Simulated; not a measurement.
## TiPbO3: computed property card

TiPbO3:
```cif
data_O3PbTi
_chemical_formula_sum 'Ti1 Pb1 O3'
_space_group_name_H-M_alt 'P 1'
_space_group_IT_number 1
_cell_length_a 3.93556
_cell_length_b 3.93556
_cell_length_c 3.93556
_cell_angle_alpha 90.000
_cell_angle_beta 90.000
_cell_angle_gamma 90.000
loop_
_space_group_symop_operation_xyz
  'x, y, z'
loop_
_atom_site_label
_atom_site_type_symbol
_atom_site_fract_x
_atom_site_fract_y
_atom_site_fract_z
_atom_site_occupancy
Ti1 Ti 0.50000 0.50000 0.50000 1
Pb1 Pb 0.00000 0.00000 0.00000 1
O1 O 0.50000 0.00000 0.50000 1
O2 O 0.00000 0.50000 0.50000 1
O3 O 0.50000 0.50000 0.00000 1
```

Space group Pm-3m (No. 221), cubic perovskite; conventional cell a = b = c = 3.936 Å, α = β = γ = 90.00°.

Method: r²SCAN in a plane-wave PAW code. Geometry: relaxed at this level of theory. Other levels are named where they apply.

### Cell and energy

| Property | Value |
|---|---|
| Volume per atom | 12.19 Å³ |
| Density | 8.26 g/cm³ |
| Formation energy from the elements (no fitted shifts) | -2.48 eV/atom |

### Electronic structure

| Quantity | Result |
|---|---|
| Band gap | 1.93 eV (smallest direct gap 1.93 eV) |
| Valence-band maximum | at X |
| Conduction-band minimum | at Γ |
| Electron effective mass, band 1 of 3 at the edge | 1.0 along [110], 0.78 along [111] (mₑ) |
| Electron effective mass, band 2 of 3 at the edge | 0.48 along [100], 0.88 along [110], 0.69 along [111] (mₑ) |
| Electron effective mass, band 3 of 3 at the edge | 0.48 along [100], 0.48 along [110], 0.69 along [111] (mₑ) |
| Electron effective mass with spin–orbit coupling, band 1 of 2 at the edge | 1.5 along [100], 0.95 along [110], 0.75 along [111] (mₑ) |
| Electron effective mass with spin–orbit coupling, band 2 of 2 at the edge | 0.48 along [100], 0.57 along [110], 0.69 along [111] (mₑ) |
| Hole effective mass | 0.25, 0.76, 0.76 mₑ (principal values) |
| Hole effective mass with spin–orbit coupling | 0.23, 0.75, 0.75 mₑ (principal values) |
| HSE06 gap on the r²SCAN cell | 2.73 eV |
| Gap with spin–orbit coupling | 1.89 eV |

### Mechanics

| Item | Result |
|---|---|
| Bulk modulus (Birch–Murnaghan fit) | 193 GPa |
| Pressure derivative B′ | 4.4 |
| Elastic constants (relaxed ions, GPa) | C11 = 320, C12 = 129, C44 = 108 |
| Mechanical stability | stable (all eigenvalues of C positive) |
| Hill bulk and shear moduli | 193 and 103 GPa |
| Young's modulus | 262 GPa |
| Poisson's ratio | 0.27 |
| Debye temperature from the elastic constants | 509 K |

### Dielectric response

| Item | Value |
|---|---|
| Electronic dielectric constant ε∞ (DFPT) | 7.58 |
| Born charges (a third of the trace) | Ti +7.09, Pb +3.87, O -3.65 e |

### Phonons

| Property | Value |
|---|---|
| Highest zone-centre frequency (without LO–TO term) | 485 cm⁻¹ |
| Zone-centre stability | unstable, softest mode 172i cm⁻¹ |
| Dynamical stability on the path | unstable, down to 173i cm⁻¹ |

### Charges

| Quantity | Result |
|---|---|
| Bader charges | Ti +2.34, Pb +1.45, O -1.27 e |

Measured values beside these (the calculation is for a static lattice, so differences also hold thermal and zero-point effects unless the basis says static lattice):

| quantity | measured | r²SCAN | basis and source |
|---|---|---|---|
| a (Å) | 3.930 | 3.936 | 0 K or low temperature; 0 K; cubic phase extrapolated to 0 K; as given in D. I. Bilc, R. Orlando, R. Shaltaf et al., Physical Review B (2008), arXiv:0805.0753 |

This is a known high-temperature phase of the composition, computed here at zero pressure and temperature. The r²SCAN relaxation kept the symmetry of its start. No spin polarisation was allowed. The references are the lowest solids computed at this level, not always the standard phases (solids in place of the gases). Spin–orbit coupling is left out wherever it is not named.

Potentials: the earlier of the program's two PAW sets. The files were generated under PBE; for other functionals the program regenerates the frozen cores, and for LDA and PBEsol the local potential too.
